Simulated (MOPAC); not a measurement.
A run for MOPAC: PM6 on CH4 (SMILES C).

```
PM6 1SCF PRECISE CHARGE=0 THREADS=1
CH4

C     -0.15336261 1     0.00769633 1     0.50165237 1
H     -1.19013570 1    -0.28098279 1     0.67117917 1
H      0.23125696 1    -0.51924718 1    -0.37070525 1
H     -0.10186628 1     1.08184932 1     0.32642937 1
H      0.44208083 1    -0.24752226 1     1.37654743 1
```

It printed:

```
*******************************************************************************
 **                                                                           **
 **                              MOPAC v23.2.5                                **
 **                                                                           **
 *******************************************************************************
 ** MOPAC's Digital Object Identifier: https://doi.org/10.5281/zenodo.6511958 **
 **                                                                           **
 ** Please cite the open-source release paper for use of this MOPAC version:  **
 ** J. E. Moussa and J. J. P. Stewart (2026)                                  **
 ** MOPAC: An open-source semiempirical molecular orbital program             **
 ** J. Open Source Softw., 11(119), 8025, https://doi.org/10.21105/joss.08025 **
 *******************************************************************************

                              PM6 CALCULATION RESULTS

 *******************************************************************************
 *  PM6        - The PM6 Hamiltonian to be used
 *
 *
 *
 *                 CHARGE ON SYSTEM = 0
 *
 *
 *
 *  PRECISE    - TIGHTER CRITERIA TO BE USED
 *  1SCF       - DO 1 SCF AND THEN STOP
 *  THREADS=1  - MULTI-THREADING NOT USED
 *  T=         - A TIME OF 172800.0 SECONDS REQUESTED
 *  DUMP=N     - RESTART FILE WRITTEN EVERY 7200.0 SECONDS REQUESTED
 *******************************************************************************
PM6 1SCF PRECISE CHARGE=0 THREADS=1
 CH4

   ATOM   CHEMICAL          X               Y               Z
  NUMBER   SYMBOL      (ANGSTROMS)     (ANGSTROMS)     (ANGSTROMS)

     1       C         -0.15336261  *   0.00769633  *   0.50165237  *
     2       H         -1.19013570  *  -0.28098279  *   0.67117917  *
     3       H          0.23125696  *  -0.51924718  *  -0.37070525  *
     4       H         -0.10186628  *   1.08184932  *   0.32642937  *
     5       H          0.44208083  *  -0.24752226  *   1.37654743  *



          CARTESIAN COORDINATES

    NO.       ATOM           X           Y           Z

     1         C         -0.1534      0.0077      0.5017
     2         H         -1.1901     -0.2810      0.6712
     3         H          0.2313     -0.5192     -0.3707
     4         H         -0.1019      1.0818      0.3264
     5         H          0.4421     -0.2475      1.3765

 General Reference for PM6:
 "Optimization of Parameters for Semiempirical Methods V: Modification of NDDO Approximations
 and Application to 70 Elements", J. J. P. Stewart, J. Mol. Mod., 13, 1173-1213 (2007)
 URL: https://link.springer.com/article/10.1007/s00894-007-0233-4

           Empirical Formula: C H4  =     5 atoms



      MOLECULAR POINT GROUP   :   Td


      RHF CALCULATION, NO. OF DOUBLY OCCUPIED LEVELS = 4


 -------------------------------------------------------------------------------
 PM6 1SCF PRECISE CHARGE=0 THREADS=1
 CH4



     1SCF WAS SPECIFIED, SO BFGS WAS NOT USED
     SCF FIELD WAS ACHIEVED


                              PM6 CALCULATION
                                                       MOPAC v23.2.5 Linux




          FINAL HEAT OF FORMATION =        -12.25682 KCAL/MOL =     -51.28254 KJ/MOL


          COSMO AREA              =         54.81 SQUARE ANGSTROMS
          COSMO VOLUME            =         37.03 CUBIC ANGSTROMS

          IONIZATION POTENTIAL    =         13.637100 EV
          HOMO LUMO ENERGIES (EV) =        -13.637  5.991
          NO. OF FILLED LEVELS    =          4
          MOLECULAR WEIGHT        =         16.0426         POINT GROUP:  Td

          MOLECULAR DIMENSIONS (Angstroms)

            Atom       Atom       Distance
            H     5    H     3     1.78078
            H     4    H     2     1.77778
            H     3    H     2     1.25699


          SCF CALCULATIONS        =          1





   ATOM   CHEMICAL          X               Y               Z
  NUMBER   SYMBOL      (ANGSTROMS)     (ANGSTROMS)     (ANGSTROMS)

     1       C         -0.15336261  *   0.00769633  *   0.50165237  *
     2       H         -1.19013570  *  -0.28098279  *   0.67117917  *
     3       H          0.23125696  *  -0.51924718  *  -0.37070525  *
     4       H         -0.10186628  *   1.08184932  *   0.32642937  *
     5       H          0.44208083  *  -0.24752226  *   1.37654743  *

                             CARTESIAN COORDINATES

   1    C       -0.153362610     0.007696330     0.501652370
   2    H       -1.190135700    -0.280982790     0.671179170
   3    H        0.231256960    -0.519247180    -0.370705250
   4    H       -0.101866280     1.081849320     0.326429370
   5    H        0.442080830    -0.247522260     1.376547430


           Empirical Formula: C H4  =     5 atoms



      MOLECULAR POINT GROUP   :   Td


                  EIGENVALUES
 -25.09626 -13.65638 -13.63902 -13.63710   5.99059   5.99297   6.00414   7.21362


              NET ATOMIC CHARGES AND DIPOLE CONTRIBUTIONS

  ATOM NO.   TYPE          CHARGE      No. of ELECS.   s-Pop       p-Pop
    1          C          -0.654536        4.6545     1.07936     3.57518
    2          H           0.163561        0.8364     0.83644
    3          H           0.163672        0.8363     0.83633
    4          H           0.163575        0.8364     0.83642
    5          H           0.163729        0.8363     0.83627
 DIPOLE           X         Y         Z       TOTAL
 POINT-CHG.    -0.003     0.002    -0.002     0.005
 HYBRID        -0.002     0.001    -0.001     0.002
 SUM           -0.005     0.003    -0.003     0.007


          ATOMIC ORBITAL ELECTRON POPULATIONS

     Atom    s        px        py        pz
    1  C   1.07936   1.19196   1.19200   1.19122
    2  H   0.83644
    3  H   0.83633
    4  H   0.83642
    5  H   0.83627

 **********************
 *                    *
 * JOB ENDED NORMALLY *
 *                    *
 **********************




 == MOPAC DONE ==
```

The run finished.

Cost: very roughly 0.03 core-seconds.
